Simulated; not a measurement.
# C2H6S2: a spread of methods and bases, part 2 of 2

Gaussian basis; the settings change from run to run.

## 7. B2GP-PLYP/def2-SVP

Set apart from the defaults: atoms shaken by 0.15 Å.

Contents of in.yaml:

```yaml
crystal:
  periodic: [false, false, false]
  atoms:
    - {symbol: C, position_ang: [-0.923195, 0.755592, -0.493899]}
    - {symbol: S, position_ang: [-0.204879, 0.583413, 0.910280]}
    - {symbol: C, position_ang: [0.405262, -0.782576, 0.655912]}
    - {symbol: S, position_ang: [1.685576, -0.878269, -0.489172]}
    - {symbol: H, position_ang: [-1.857831, 0.124083, -0.580945]}
    - {symbol: H, position_ang: [-1.635251, 2.172271, -0.279335]}
    - {symbol: H, position_ang: [-0.405444, 0.586943, -1.446306]}
    - {symbol: H, position_ang: [0.810104, -1.142093, 1.721944]}
    - {symbol: H, position_ang: [-0.549582, -1.477441, 0.436359]}
    - {symbol: H, position_ang: [2.591539, 0.169966, 0.111051]}
basis:
  gaussian: {orbitals: def2-SVP}
hamiltonian: {xc: {name: B2GP-PLYP}}
output: {forces: true}
```

Run with:

```
> dft run in.yaml --threads 2 --pin off --events-out ev --progress --plain --max-ram 4352MiB
```

Log, shortened:

```text
Functional definition: B2GP-PLYP
  name "B2GP-PLYP"
  cite "Karton, Tarnopolsky, Lamère, Schatz & Martin, J. Phys. Chem. A 112, 12868 (2008) doi:10.1021/jp801805p"
  cite "Becke, Phys. Rev. A 38, 3098 (1988) doi:10.1103/PhysRevA.38.3098"
  cite "Lee, Yang & Parr, Phys. Rev. B 37, 785 (1988) doi:10.1103/PhysRevB.37.785"
[...]
925 factors; integrals over basis functions are off by at most 1.1e-3 eV
[...]
mean field -23808.74664093 eV, -874.9553009059 hartree, gradient 5.1e-6 eV, S^2 0.000000; 0 other end points of the search recorded, 0 dependent functions left out
12 core orbitals not correlated: weight in the atoms' cores, before any rotation towards them, 1.000 or more for the frozen orbitals, at most 0.000 for the correlated occupied ones
reference -23808.74674481 eV, -874.9553047236 hartree; 13, 13 occupied and 69, 69 virtual orbitals, 925 factors
[...]
Atom 0 at    -0.923195     0.755592    -0.493899 Å, force    -7.461040     4.435311    -5.139437 eV/Å
Atom 1 at    -0.204879     0.583413     0.910280 Å, force    -1.341170    10.722458     7.887222 eV/Å
Atom 2 at     0.405262    -0.782576     0.655912 Å, force     2.008832   -11.704848     3.014198 eV/Å
Atom 3 at     1.685576    -0.878269    -0.489172 Å, force     3.915577     0.764180    -1.399014 eV/Å
Atom 4 at    -1.857831     0.124083    -0.580945 Å, force     0.518977     0.394242     0.047356 eV/Å
Atom 5 at    -1.635251     2.172271    -0.279335 Å, force     2.174008    -3.899642    -1.241588 eV/Å
Atom 6 at    -0.405444     0.586943    -1.446306 Å, force     0.442682     0.836361     0.099626 eV/Å
Atom 7 at     0.810104    -1.142093     1.721944 Å, force    -0.877488     0.228812    -2.077875 eV/Å
Atom 8 at    -0.549582    -1.477441     0.436359 Å, force     2.631805     0.239191    -0.192833 eV/Å
Atom 9 at     2.591539     0.169966     0.111051 Å, force    -2.012184    -2.016066    -0.997654 eV/Å
Dipole moment:    -0.070982    -0.059269     0.075937 e Å
```

It took 6 s on 2 threads of Arm Neoverse V1, shared host.

Largest force 13.378 eV/Å, dipole 0.57 D.

## 8. PBE/cc-pVTZ-DK

This run has multiplicity 3, atoms shaken by 0.03 Å, relativity set to none, high accuracy, the search for lower states set to full.

Contents of in.yaml:

```yaml
crystal:
  periodic: [false, false, false]
  atoms:
    - {symbol: C, position_ang: [-1.128657, 0.894149, -0.576124]}
    - {symbol: S, position_ang: [-0.343869, 0.652871, 0.996399]}
    - {symbol: C, position_ang: [0.442801, -0.900272, 0.790235]}
    - {symbol: S, position_ang: [1.776128, -0.928706, -0.519787]}
    - {symbol: H, position_ang: [-1.925037, 0.161269, -0.689380]}
    - {symbol: H, position_ang: [-1.623769, 1.904240, -0.547877]}
    - {symbol: H, position_ang: [-0.420589, 0.798495, -1.405706]}
    - {symbol: H, position_ang: [0.895364, -1.175452, 1.653404]}
    - {symbol: H, position_ang: [-0.220420, -1.652627, 0.428939]}
    - {symbol: H, position_ang: [2.547700, 0.094870, 0.037741]}
basis:
  gaussian: {orbitals: cc-pVTZ-DK}
magnetization: {spin_polarized: true, initial_magnetization: 2}
hamiltonian: {xc: {name: PBE}, pseudopotentials: {relativity: none}}
accuracy: high
scf: {lower_state_search: full}
```

The command is unchanged.

Log, shortened:

```text
Functional definition: PBE
  name "PBE"
  cite "Perdew, Burke & Ernzerhof, Phys. Rev. Lett. 77, 3865 (1996) doi:10.1103/PhysRevLett.77.3865"
  parent pbe
[...]
3824 factors; integrals over basis functions are off by at most 3.6e-9 eV
[...]
mean field -23812.47881240 eV, -875.0924556780 hartree, gradient 5.6e-8 eV, S^2 2.003478; 16 other end points of the search recorded, 0 dependent functions left out
reference -23812.47881612 eV, -875.0924558146 hartree; 26, 24 occupied and 186, 188 virtual orbitals, 3824 factors
WARN: the results are in doubt because the basis set is contracted for relativity, which is off
Total energy: -23812.47881612 eV, -875.0924558146 hartree
In doubt: the basis set is contracted for relativity, which is off
```

Run time: 2.1 min. Hardware: 2 threads of Arm Neoverse V1, shared host; peak memory 1.4 GiB.

⟨S²⟩ 2.003. The log holds a warning on this run.

## 9. B97/def2-mTZVPP

This run has charge -1, multiplicity 2.

Contents of in.yaml:

```yaml
crystal:
  periodic: [false, false, false]
  atoms:
    - {symbol: C, position_ang: [-1.144090, 0.892004, -0.599604]}
    - {symbol: S, position_ang: [-0.371699, 0.674334, 1.004917]}
    - {symbol: C, position_ang: [0.491650, -0.875982, 0.734008]}
    - {symbol: S, position_ang: [1.789877, -0.878083, -0.529200]}
    - {symbol: H, position_ang: [-1.899269, 0.125534, -0.783023]}
    - {symbol: H, position_ang: [-1.625597, 1.869904, -0.590460]}
    - {symbol: H, position_ang: [-0.389483, 0.870302, -1.387051]}
    - {symbol: H, position_ang: [0.905270, -1.163585, 1.700594]}
    - {symbol: H, position_ang: [-0.208742, -1.655126, 0.424798]}
    - {symbol: H, position_ang: [2.535184, 0.089598, 0.027921]}
basis:
  gaussian: {orbitals: def2-mTZVPP}
total_charge: -1
magnetization: {spin_polarized: true, initial_magnetization: 1}
hamiltonian: {xc: {name: B97}}
output: {forces: true}
```

The command is unchanged.

Log, shortened:

```text
Functional definition: B97
  name "B97"
  cite "Becke, J. Chem. Phys. 107, 8554 (1997) doi:10.1063/1.475007"
[...]
      + integral(e_c_pw_opposite_spin*poly(b97_u_opposite, cos0, cos1, cos2))
1127 factors; integrals over basis functions are off by at most 1.3e-3 eV
[...]
mean field -23837.82781915 eV, -876.0240144939 hartree, gradient 2.2e-5 eV, S^2 0.752756; 2 other end points of the search recorded, 0 dependent functions left out
[...]
reference -23837.82784346 eV, -876.0240153870 hartree; 26, 25 occupied and 96, 97 virtual orbitals, 1127 factors
Total energy: -23837.82784346 eV, -876.0240153870 hartree
Atom 0 at    -1.144090     0.892004    -0.599604 Å, force    -0.199005    -0.125702    -1.323485 eV/Å
Atom 1 at    -0.371699     0.674334     1.004917 Å, force    -0.688260     2.158401     3.174241 eV/Å
Atom 2 at     0.491650    -0.875982     0.734008 Å, force    -0.642019    -0.711129     0.990784 eV/Å
Atom 3 at     1.789877    -0.878083    -0.529200 Å, force     1.988340    -1.739934    -3.205560 eV/Å
Atom 4 at    -1.899269     0.125534    -0.783023 Å, force    -0.160547    -0.117324    -0.204486 eV/Å
Atom 5 at    -1.625597     1.869904    -0.590460 Å, force    -0.013179     0.014789     0.038999 eV/Å
Atom 6 at    -0.389483     0.870302    -1.387051 Å, force    -0.008253    -0.064751    -0.368225 eV/Å
Atom 7 at     0.905270    -1.163585     1.700594 Å, force     0.022617     0.051469     0.171108 eV/Å
Atom 8 at    -0.208742    -1.655126     0.424798 Å, force    -0.178150    -0.319986    -0.167363 eV/Å
Atom 9 at     2.535184     0.089598     0.027921 Å, force    -0.121544     0.854168     0.893986 eV/Å
Dipole moment:    -0.368725     0.094499    -0.043830 e Å
```

Run time: 14 s. Hardware: 2 threads of Arm Neoverse V1, shared host.

Largest force 4.154 eV/Å, ⟨S²⟩ 0.753.

## 10. SPW92/6-31++G**

Options: charge +1, multiplicity 2, high accuracy.

in.yaml: that of step 9 with these lines changed.

```diff
@@ -14,6 +14,6 @@
 basis:
-  gaussian: {orbitals: def2-mTZVPP}
-total_charge: -1
+  gaussian: {orbitals: "6-31++G**"}
+total_charge: 1
 magnetization: {spin_polarized: true, initial_magnetization: 1}
-hamiltonian: {xc: {name: B97}}
-output: {forces: true}
+hamiltonian: {xc: {name: SPW92}}
+accuracy: high
```

The command is unchanged.

Log:

```text
Functional definition: SPW92
  name "SPW92"
  cite "Dirac, Proc. Camb. Phil. Soc. 26, 376 (1930) doi:10.1017/S0305004100016108"
  cite "Slater, Phys. Rev. 81, 385 (1951) doi:10.1103/PhysRev.81.385"
  cite "Perdew & Wang, Phys. Rev. B 45, 13244 (1992) doi:10.1103/PhysRevB.45.13244"
  exchange = slater_x
  correlation = pw_c
2609 factors; integrals over basis functions are off by at most 3.7e-9 eV
mean field evaluation 1: about -23715.2428 eV, gradient 6.8e1 eV
mean field evaluation 2: about -23669.3692 eV, gradient 1.0e2 eV
mean field evaluation 4: about -23734.2749 eV, gradient 2.2e1 eV
mean field evaluation 8: about -23737.8212 eV, gradient 2.4e0 eV
mean field evaluation 16: about -23737.8654 eV, gradient 4.7e-3 eV
mean field evaluation 32: about -23737.5959 eV, gradient 7.6e-2 eV
mean field -23737.86539249 eV, -872.3504630710 hartree, gradient 9.4e-8 eV, S^2 0.751295; 1 other end points of the search recorded, 0 dependent functions left out
reference -23737.86540192 eV, -872.3504634176 hartree; 25, 24 occupied and 95, 96 virtual orbitals, 2609 factors
Total energy: -23737.86540192 eV, -872.3504634176 hartree
```

Run time: 9.5 s. Hardware: 2 threads of Arm Neoverse V1, shared host.

⟨S²⟩ 0.751.

## 11. The runs in one table

| level | charge | multiplicity | geometry | functions | energy (eV) | time |
| --- | --- | --- | --- | --- | --- | --- |
| B2PLYP/x2c-TZVPPall | 0 | 1 | shaken | 230 | -23894.978 | 23 s |
| B97M-V/cc-pVTZ | 0 | 1 | shaken | 212 | -23876.588 | 18 s |
| PBEsol/pcseg-2 | 0 | 1 | relaxed | 212 | -23788.213 | 6.5 s |
| BLYP/def2-SVPD | 0 | 1 | relaxed | 142 | -23833.385 | 12 s |
| PBE-QIDH/6-31G* | 0 | 1 | relaxed | 80 | -23824.361 | 16 s |
| B2GP-PLYP/def2-SVP | 0 | 1 | shaken | 94 | -23815.298 | 6 s |
| PBE/cc-pVTZ-DK | 0 | 3 | shaken | 212 | -23812.479 | 2.1 min |
| B97/def2-mTZVPP | -1 | 2 | relaxed | 122 | -23837.828 | 14 s |
| SPW92/6-31++G** | 1 | 2 | relaxed | 120 | -23737.865 | 9.5 s |

## 12. Outcome

What follows sums up all 2 parts.

| quantity | value |
| --- | --- |
| runs | 9 |
| quickest | B2GP-PLYP/def2-SVP, 6 s |
| slowest | PBE/cc-pVTZ-DK, 2.1 min |
| spread of total energies, same state and geometry | 45.2 eV |
| dipole, same state and geometry | 0.58 to 0.67 D |

In words: PBE/cc-pVTZ-DK took 21 times as long as B2GP-PLYP/def2-SVP. The jobs differ in tasks and options as well as level. The totals spread over 45 eV; they can't be compared across methods or bases. At the PBE0-D4/def2-TZVP geometry and in the same state, runs without warnings or point charges leave forces up to 1.12 eV/Å (BLYP/def2-SVPD), against 77.4 eV/Å where the atoms were moved. At that geometry and state the dipole changes by 16 % between the lowest and highest value.
